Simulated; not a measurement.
# BNH₃+ (triplet): one geometry, many settings

Aim: run BNH₃+ (triplet) at one geometry under a spread of methods and options, and see what each costs and gives.

Program: an electronic-structure code, Gaussian basis. Level of theory: the settings change from run to run. These are calculated values, not measurements.

19 further runs of the same task are left out: 9 that didn't finish, 10 set aside as unsound or not needed. Runs told in other sessions of the task aren't counted.

## (1) The geometry

The geometry is a PBE0/def2-TZVP stationary point (not a proven minimum) of the parent state, kept for this charge and spin.

5 atoms, charge 1, spin multiplicity 3.

Atoms are counted from 1 here; the program's logs count them from 0.

Bond lengths: B1–N2 1.329 Å, B1–H3 1.210 Å, B1–H4 1.203 Å, N2–H5 0.999 Å. Angles: N2–B1–H3 118.6°, N2–B1–H4 121.4°, H3–B1–H4 120.0°, B1–N2–H5 163.5°.

## (2) CCSD(T) on UHF/6-31G*

The input, in.yaml:

```yaml
crystal:
  periodic: [false, false, false]
  atoms:
    - {symbol: B, position_ang: [0.000000, 0.024631, 0.707241]}
    - {symbol: N, position_ang: [0.000000, -0.043245, -0.619792]}
    - {symbol: H, position_ang: [0.000000, 1.115161, 1.232352]}
    - {symbol: H, position_ang: [0.000000, -0.969115, 1.385961]}
    - {symbol: H, position_ang: [0.000000, 0.190722, -1.591212]}
basis:
  gaussian: {orbitals: "6-31G*", fitting: {mean_field: def2-universal-jkfit}}
total_charge: 1
magnetization: {spin_polarized: true, initial_magnetization: 2}
hamiltonian: {pseudopotentials: {relativity: none}}
correlation: {method: ccsd_t, electrons: outside_noble_gas}
scf: {omitted_lower_state_checks: [cluster_reference]}
```

Started as:

```bash
$ dft run in.yaml --threads 1 --pin off --events-out ev --progress --plain --max-ram 2393MiB
```

The log of the run, cut to the lines that bear on the results:

```text
Functional definition: HF
  name "HF"
  cite "Fock, Z. Phys. 61, 126 (1930) doi:10.1007/BF01340294"
  parent pbe
[...]
206 factors; integrals over basis functions are off by at most 5.1e-2 eV
[...]
mean field -2190.15984519 eV, -80.4868897670 hartree, gradient 2.7e-6 eV, S^2 2.026258; 0 other end points of the search recorded, 0 dependent functions left out
2 core orbitals not correlated: weight in the atoms' cores, before any rotation towards them, 1.000 or more for the frozen orbitals, at most 0.000 for the correlated occupied ones
reference -2190.15984519 eV, -80.4868897670 hartree; 6, 4 occupied and 28, 30 virtual orbitals, 206 factors
second order -4.52260727 eV of doubles, -0.00000000 eV of singles
cycle   1  -5.13788047 eV  change   -6.2e-1 eV  update   6.6e-2
[...]
cycle  11  -5.48866580 eV  change   -3.1e-6 eV  update   7.2e-6
perturbative correction -0.11767252 eV, -0.0043243854 hartree
Total energy: -2195.76618351 eV, -80.6929189002 hartree
Checks for a lower state left out: cluster_reference
```

Wall time 0.42 s (1 thread of INTEL XEON PLATINUM 8581C at 2.10GHz, shared host).

From the report: ⟨S²⟩ of the determinant 2.026 (pure triplet: 2.00); correlation -5.6063 eV; T1 0.035; largest double amplitude 0.06.

## (3) HF (ROHF)/cc-pVDZ

The input, in.yaml:

```yaml
crystal:
  periodic: [false, false, false]
  atoms:
    - {symbol: B, position_ang: [0.000000, 0.024631, 0.707241]}
    - {symbol: N, position_ang: [0.000000, -0.043245, -0.619792]}
    - {symbol: H, position_ang: [0.000000, 1.115161, 1.232352]}
    - {symbol: H, position_ang: [0.000000, -0.969115, 1.385961]}
    - {symbol: H, position_ang: [0.000000, 0.190722, -1.591212]}
basis:
  gaussian: {orbitals: cc-pVDZ, fitting: {mean_field: def2-universal-jkfit}}
total_charge: 1
magnetization: {spin_polarized: false, initial_magnetization: 2}
hamiltonian: {xc: hf}
scf: {lower_state_search: off}
output: {orbitals: {seedname: orbitals}}
```

The command is unchanged.

The log of the run:

```text
Functional definition: HF
  name "HF"
  cite "Fock, Z. Phys. 61, 126 (1930) doi:10.1007/BF01340294"
  parent pbe
  exchange = exact_x
  correlation = 0
these checks for a lower state are left out or cut short: stability, starts, cluster_reference, orbital_swaps, neighbouring_geometries, increment
206 factors; integrals over basis functions are off by at most 2.6e-1 eV
mean field evaluation 1: about -2187.0218 eV, gradient 2.7e1 eV
mean field evaluation 2: about -2188.4374 eV, gradient 2.0e1 eV
mean field evaluation 4: about -2189.8911 eV, gradient 3.2e0 eV
mean field evaluation 8: about -2190.0667 eV, gradient 1.1e-3 eV
mean field -2190.06666834 eV, -80.4834655809 hartree, gradient 2.4e-6 eV, S^2 2.000000; 0 other end points of the search recorded, 0 dependent functions left out
reference -2190.06666834 eV, -80.4834655809 hartree; 8, 6 occupied and 35, 37 virtual orbitals, 206 factors
Total energy: -2190.06666834 eV, -80.4834655809 hartree
Checks for a lower state left out: stability, starts, cluster_reference, orbital_swaps, neighbouring_geometries, increment
```

Run time: 0.09 s. Hardware: 1 thread of INTEL XEON PLATINUM 8581C at 2.10GHz, shared host.

## (4) MP2 on UHF/cc-pVDZ

in.yaml: that of step 3 with these lines changed.

```diff
@@ -11,5 +11,5 @@
 total_charge: 1
-magnetization: {spin_polarized: false, initial_magnetization: 2}
-hamiltonian: {xc: hf}
+magnetization: {spin_polarized: true, initial_magnetization: 2}
+correlation: {method: mp2, electrons: all}
 scf: {lower_state_search: off}
-output: {orbitals: {seedname: orbitals}}
+output: {forces: true}
```

Same command.

The log of the run, cut to the lines that bear on the results:

```text
Functional definition: HF
  name "HF"
  cite "Fock, Z. Phys. 61, 126 (1930) doi:10.1007/BF01340294"
  parent pbe
[...]
206 factors; integrals over basis functions are off by at most 2.6e-1 eV
[...]
mean field -2190.36552300 eV, -80.4944482871 hartree, gradient 2.1e-6 eV, S^2 2.027039; 0 other end points of the search recorded, 0 dependent functions left out
reference -2190.36552300 eV, -80.4944482871 hartree; 8, 6 occupied and 35, 37 virtual orbitals, 206 factors
second order -4.91843966 eV of doubles, -0.00000000 eV of singles
[...]
Total energy: -2195.28396266 eV, -80.6751976108 hartree
Atom 0 at     0.000000     0.024631     0.707241 Å, force    -0.000000     0.193068     5.998619 eV/Å
Atom 1 at     0.000000    -0.043245    -0.619792 Å, force     0.000000    -0.550341    -4.357288 eV/Å
Atom 2 at     0.000000     1.115161     1.232352 Å, force    -0.000000     0.112725    -0.087851 eV/Å
Atom 3 at     0.000000    -0.969115     1.385961 Å, force     0.000000    -0.061643    -0.087926 eV/Å
Atom 4 at     0.000000     0.190722    -1.591212 Å, force    -0.000000     0.306190    -1.465555 eV/Å
Dipole moment:    -0.000000     0.070339    -0.337814 e Å
Checks for a lower state left out: starts, cluster_reference, orbital_swaps, neighbouring_geometries, increment
```

Wall time 0.18 s (1 thread of INTEL XEON PLATINUM 8581C at 2.10GHz, shared host).

From the report: ⟨S²⟩ of the determinant 2.027 (pure triplet: 2.00).

## (5) HF (UHF)/cc-pVDZ

in.yaml: that of step 4 with these lines changed.

```diff
@@ -9,7 +9,6 @@
 basis:
-  gaussian: {orbitals: cc-pVDZ, fitting: {mean_field: def2-universal-jkfit}}
+  gaussian: {orbitals: cc-pVDZ}
 total_charge: 1
 magnetization: {spin_polarized: true, initial_magnetization: 2}
-correlation: {method: mp2, electrons: all}
-scf: {lower_state_search: off}
-output: {forces: true}
+hamiltonian: {xc: hf}
+output: {forces: true, orbitals: {seedname: orbitals}}
```

Launched as before.

The log of the run, cut to the lines that bear on the results:

```text
Functional definition: HF
  name "HF"
  cite "Fock, Z. Phys. 61, 126 (1930) doi:10.1007/BF01340294"
  parent pbe
[...]
397 factors; integrals over basis functions are off by at most 1.1e-3 eV
[...]
mean field -2190.36578323 eV, -80.4944578506 hartree, gradient 1.9e-5 eV, S^2 2.027042; 0 other end points of the search recorded, 0 dependent functions left out
[...]
reference -2190.36578323 eV, -80.4944578506 hartree; 8, 6 occupied and 35, 37 virtual orbitals, 397 factors
Total energy: -2190.36578323 eV, -80.4944578506 hartree
Atom 0 at     0.000000     0.024631     0.707241 Å, force     0.000000     0.384789     7.671864 eV/Å
Atom 1 at     0.000000    -0.043245    -0.619792 Å, force    -0.000000    -0.531871    -5.835891 eV/Å
Atom 2 at     0.000000     1.115161     1.232352 Å, force    -0.000000    -0.219703    -0.368545 eV/Å
Atom 3 at     0.000000    -0.969115     1.385961 Å, force    -0.000000     0.164358    -0.419236 eV/Å
Atom 4 at     0.000000     0.190722    -1.591212 Å, force     0.000000     0.202427    -1.048192 eV/Å
Dipole moment:    -0.000000     0.056056    -0.433498 e Å
```

Wall time 0.27 s (1 thread of INTEL XEON PLATINUM 8581C at 2.10GHz, shared host).

From the report: ⟨S²⟩ of the determinant 2.027 (pure triplet: 2.00).

## (6) CCSD(T) on UHF/cc-pVDZ

in.yaml: that of step 5 with these lines changed.

```diff
@@ -12,3 +12,5 @@
 magnetization: {spin_polarized: true, initial_magnetization: 2}
-hamiltonian: {xc: hf}
-output: {forces: true, orbitals: {seedname: orbitals}}
+hamiltonian: {pseudopotentials: {relativity: none}}
+correlation: {method: ccsd_t, electrons: valence}
+accuracy: high
+scf: {lower_state_search: full}
```

Same command.

The log of the run, cut to the lines that bear on the results:

```text
Functional definition: HF
  name "HF"
  cite "Fock, Z. Phys. 61, 126 (1930) doi:10.1007/BF01340294"
  parent pbe
[...]
927 factors; integrals over basis functions are off by at most 3.2e-9 eV
[...]
mean field -2190.36580136 eV, -80.4944585167 hartree, gradient 1.6e-8 eV, S^2 2.027042; 3 other end points of the search recorded, 0 dependent functions left out
determinant -2190.36580136 eV, -80.4944585167 hartree, with singles and doubles -2196.18607641 eV, -80.7083496797 hartree
determinant -2188.03094499 eV, -80.4086541278 hartree, with singles and doubles -2194.25489049 eV, -80.6373799063 hartree
2 core orbitals not correlated: weight in the atoms' cores, before any rotation towards them, 1.000 or more for the frozen orbitals, at most 0.000 for the correlated occupied ones
reference -2190.36580136 eV, -80.4944585167 hartree; 6, 4 occupied and 35, 37 virtual orbitals, 927 factors
second order -4.80692924 eV of doubles, -0.00000000 eV of singles
cycle   1  -5.80634131 eV  change   -2.6e-1 eV  update   1.8e-2
[...]
cycle  23  -5.82841365 eV  change  -3.4e-10 eV  update  3.4e-10
perturbative correction -0.12314184 eV, -0.0045253792 hartree
Total energy: -2196.31735685 eV, -80.7131741469 hartree
```

Run time: 2.2 s. Hardware: 1 thread of INTEL XEON PLATINUM 8581C at 2.10GHz, shared host.

From the report: ⟨S²⟩ of the determinant 2.027 (pure triplet: 2.00); correlation -5.9516 eV; T1 0.032; largest double amplitude 0.06.

## (7) CISD/cc-pVDZ

in.yaml: that of step 6 with these lines changed.

```diff
@@ -11,6 +11,4 @@
 total_charge: 1
-magnetization: {spin_polarized: true, initial_magnetization: 2}
+magnetization: {spin_polarized: false, initial_magnetization: 2}
 hamiltonian: {pseudopotentials: {relativity: none}}
-correlation: {method: ccsd_t, electrons: valence}
-accuracy: high
-scf: {lower_state_search: full}
+correlation: {active_space: {ras: {orbitals: [4, 2, 35], electrons: 10, max_holes: 2, max_particles: 2}, fixed_orbitals: true}}
```

Launched as before.

The log of the run:

```text
Functional definition: HF
  name "HF"
  cite "Fock, Z. Phys. 61, 126 (1930) doi:10.1007/BF01340294"
  parent pbe
  exchange = exact_x
  correlation = 0
397 factors; integrals over basis functions are off by at most 1.1e-3 eV
mean field evaluation 1: about -2187.0229 eV, gradient 2.7e1 eV
mean field evaluation 2: about -2187.0227 eV, gradient 2.7e1 eV
mean field evaluation 4: about -2189.6192 eV, gradient 3.2e0 eV
mean field evaluation 8: about -2190.0668 eV, gradient 1.1e-1 eV
mean field evaluation 16: about -2187.6379 eV, gradient 4.2e-1 eV
mean field evaluation 32: about -2187.4257 eV, gradient 3.4e0 eV
mean field -2190.06692489 eV, -80.4834750091 hartree, gradient 2.4e-6 eV, S^2 2.000000; 5 other end points of the search recorded, 0 dependent functions left out
reference -2190.06692489 eV, -80.4834750091 hartree; 8, 6 occupied and 35, 37 virtual orbitals, 397 factors
state -2195.81696189 eV, -80.6947849714 hartree
Total energy: -2195.81696189 eV, -80.6947849714 hartree
```

Run time: 1.9 s. Hardware: 1 thread of INTEL XEON PLATINUM 8581C at 2.10GHz, shared host.

From the report: 90,660 determinants.

## (8) CASSCF(2,5)/cc-pVDZ

in.yaml: that of step 7 with these lines changed.

```diff
@@ -12,3 +12,3 @@
 magnetization: {spin_polarized: false, initial_magnetization: 2}
-hamiltonian: {pseudopotentials: {relativity: none}}
-correlation: {active_space: {ras: {orbitals: [4, 2, 35], electrons: 10, max_holes: 2, max_particles: 2}, fixed_orbitals: true}}
+correlation: {active_space: {window: {electrons: 2, orbitals: 5}}}
+scf: {lower_state_search: off}
```

Launched as before.

The log of the run:

```text
Functional definition: HF
  name "HF"
  cite "Fock, Z. Phys. 61, 126 (1930) doi:10.1007/BF01340294"
  parent pbe
  exchange = exact_x
  correlation = 0
these checks for a lower state are left out or cut short: stability, starts, cluster_reference, orbital_swaps, neighbouring_geometries, increment
397 factors; integrals over basis functions are off by at most 1.1e-3 eV
mean field evaluation 1: about -2187.0229 eV, gradient 2.7e1 eV
mean field evaluation 2: about -2187.0227 eV, gradient 2.7e1 eV
mean field evaluation 4: about -2189.6192 eV, gradient 3.2e0 eV
mean field evaluation 8: about -2190.0668 eV, gradient 1.1e-1 eV
mean field -2190.06692489 eV, -80.4834750091 hartree, gradient 2.4e-6 eV, S^2 2.000000; 0 other end points of the search recorded, 0 dependent functions left out
reference -2190.06692489 eV, -80.4834750091 hartree; 8, 6 occupied and 35, 37 virtual orbitals, 397 factors
state -2190.17380149 eV, -80.4874026516 hartree
Total energy: -2190.17380149 eV, -80.4874026516 hartree
Checks for a lower state left out: stability, starts, cluster_reference, orbital_swaps, neighbouring_geometries, increment
```

Run time: 0.27 s. Hardware: 1 thread of INTEL XEON PLATINUM 8581C at 2.10GHz, shared host.

From the report: 25 determinants; active occupations 1.00, 1.00, 0.00, 0.00, 0.00.

## (9) BCCD(T) on ROHF/cc-pVDZ

in.yaml: that of step 8 with these lines changed.

```diff
@@ -9,6 +9,5 @@
 basis:
-  gaussian: {orbitals: cc-pVDZ}
+  gaussian: {orbitals: cc-pVDZ, point_charges: [{charge: 0.50, position_ang: [3.240, -0.223, -0.805]}]}
 total_charge: 1
 magnetization: {spin_polarized: false, initial_magnetization: 2}
-correlation: {active_space: {window: {electrons: 2, orbitals: 5}}}
-scf: {lower_state_search: off}
+correlation: {method: bccd_t, electrons: outside_noble_gas}
```

The command is unchanged.

The log of the run, cut to the lines that bear on the results:

```text
Functional definition: HF
  name "HF"
  cite "Fock, Z. Phys. 61, 126 (1930) doi:10.1007/BF01340294"
  parent pbe
[...]
397 factors; integrals over basis functions are off by at most 1.1e-3 eV
[...]
mean field -2187.95520326 eV, -80.4058706706 hartree, gradient 1.5e-6 eV, S^2 2.000000; 4 other end points of the search recorded, 0 dependent functions left out
[...]
determinant -2187.95520326 eV, -80.4058706706 hartree, with singles and doubles -2194.10113164 eV, -80.6317293728 hartree
determinant -2185.79040446 eV, -80.3263157821 hartree, with singles and doubles -2192.39952050 eV, -80.5691963167 hartree
2 core orbitals not correlated: weight in the atoms' cores, before any rotation towards them, 1.000 or more for the frozen orbitals, at most 0.000 for the correlated occupied ones
reference -2187.95520326 eV, -80.4058706706 hartree; 6, 4 occupied and 35, 37 virtual orbitals, 397 factors
second order -4.93645945 eV of doubles, -0.17075073 eV of singles
cycle   1  -6.14117900 eV  change   -2.8e-1 eV  update   2.6e-2
[...]
cycle  12  -6.14494610 eV  change    1.8e-6 eV  update   9.5e-6
perturbative correction -0.13866292 eV, -0.0050957682 hartree
Total energy: -2194.23881228 eV, -80.6367890427 hartree
```

It took 1.5 s on 1 thread of INTEL XEON PLATINUM 8581C at 2.10GHz, shared host.

From the report: correlation -6.2836 eV; largest double amplitude 0.06.

## (10) CCSD(T)/6-31++G**

The input, in.yaml:

```yaml
crystal:
  periodic: [false, false, false]
  atoms:
    - {symbol: B, position_ang: [0.000000, 0.024631, 0.707241]}
    - {symbol: N, position_ang: [0.000000, -0.043245, -0.619792]}
    - {symbol: H, position_ang: [0.000000, 1.115161, 1.232352]}
    - {symbol: H, position_ang: [0.000000, -0.969115, 1.385961]}
    - {symbol: H, position_ang: [0.000000, 0.190722, -1.591212]}
basis:
  gaussian: {orbitals: "6-31++G**"}
total_charge: 1
magnetization: {spin_polarized: true, initial_magnetization: 2}
hamiltonian: {xc: {name: r2SCAN}}
correlation: {method: ccsd_t, electrons: outside_noble_gas}
accuracy: high
scf: {lower_state_search: off}
output: {forces: true}
```

Launched as before.

The log of the run, cut to the lines that bear on the results:

```text
Functional definition: r2SCAN
  name "r2SCAN"
  cite "Furness, Kaplan, Ning, Perdew & Sun, J. Phys. Chem. Lett. 11, 8208 (2020) doi:10.1021/acs.jpclett.0c02405"
  cite "Furness, Kaplan, Ning, Perdew & Sun, J. Phys. Chem. Lett. 11, 9248 (2020) doi:10.1021/acs.jpclett.0c03077"
  parent r2scan
[...]
1125 factors; integrals over basis functions are off by at most 3.2e-9 eV
[...]
mean field -2201.34594662 eV, -80.8979714125 hartree, gradient 2.8e-8 eV, S^2 2.012155; 0 other end points of the search recorded, 0 dependent functions left out
2 core orbitals not correlated: weight in the atoms' cores, before any rotation towards them, 1.000 or more for the frozen orbitals, at most 0.000 for the correlated occupied ones
reference -2189.81068008 eV, -80.4740581860 hartree; 6, 4 occupied and 48, 50 virtual orbitals, 1125 factors
second order -5.52634994 eV of doubles, -0.21912964 eV of singles
cycle   1  -6.17827339 eV  change   -4.3e-1 eV  update   4.9e-2
[...]
cycle  22  -6.40248387 eV  change   4.0e-10 eV  update  8.2e-10
perturbative correction -0.15105877 eV, -0.0055513074 hartree
[...]
Total energy: -2196.36422272 eV, -80.7148964359 hartree
Atom 0 at     0.000000     0.024631     0.707241 Å, force     0.000000     0.196182     5.955628 eV/Å
Atom 1 at     0.000000    -0.043245    -0.619792 Å, force    -0.000000    -0.509590    -4.437783 eV/Å
Atom 2 at     0.000000     1.115161     1.232352 Å, force    -0.000000    -0.139876    -0.103555 eV/Å
Atom 3 at     0.000000    -0.969115     1.385961 Å, force    -0.000000     0.194771    -0.161591 eV/Å
Atom 4 at     0.000000     0.190722    -1.591212 Å, force    -0.000000     0.258513    -1.252699 eV/Å
Dipole moment:    -0.000000     0.078528    -0.302516 e Å
Checks for a lower state left out: starts, cluster_reference, orbital_swaps, neighbouring_geometries, increment
```

It took 20 s on 1 thread of INTEL XEON PLATINUM 8581C at 2.10GHz, shared host; peak memory 0.46 GiB.

From the report: ⟨S²⟩ of the determinant 2.012 (pure triplet: 2.00); correlation -6.5535 eV; T1 0.024; largest double amplitude 0.05. The orbitals are Kohn-Sham ones, so correlation energy and T1 don't compare with those on Hartree-Fock orbitals.

## (11) All runs side by side


```
                                          level         correlated  functions  energy (eV)  from UCCSDT(Q) (meV)    time
                          CCSD(T) on UHF/6-31G*  outside noble gas         36   -2195.7662                        0.42 s
                              HF (ROHF)/cc-pVDZ                            43   -2190.0667                6283.0  0.09 s
                             MP2 on UHF/cc-pVDZ                all         43   -2195.2840                        0.18 s
                               HF (UHF)/cc-pVDZ                            43   -2190.3658                5983.8  0.27 s
                         CCSD(T) on UHF/cc-pVDZ            valence         43   -2196.3174                         2.2 s
                                   CISD/cc-pVDZ  outside noble gas         43   -2195.8170                         1.9 s
                            CASSCF(2,5)/cc-pVDZ                            43   -2190.1738                6175.8  0.27 s
BCCD(T) on ROHF/cc-pVDZ (beside a point charge)  outside noble gas         43   -2194.2388                         1.5 s
         CCSD(T)/6-31++G** (on r2SCAN orbitals)  outside noble gas         56   -2196.3642                          20 s
```

## (12) Summary of results

```
quantity                                         value
    runs                                             9
quickest                     HF (ROHF)/cc-pVDZ, 0.09 s
 slowest  CCSD(T)/6-31++G** (on r2SCAN orbitals), 20 s
```

What this shows: Total energies in different bases, with other cores or another treatment of relativity can't be set against each other. CCSD(T)/6-31++G** (on r2SCAN orbitals) took 222 times as long as HF (ROHF)/cc-pVDZ; the jobs differ in more than the method. Hartree-Fock, CASSCF and CASCI lack dynamic correlation by design.

Hardware used for the timed runs behind this: one thread of Intel Xeon Platinum 8581C. The machines were shared, and the program was a development build.
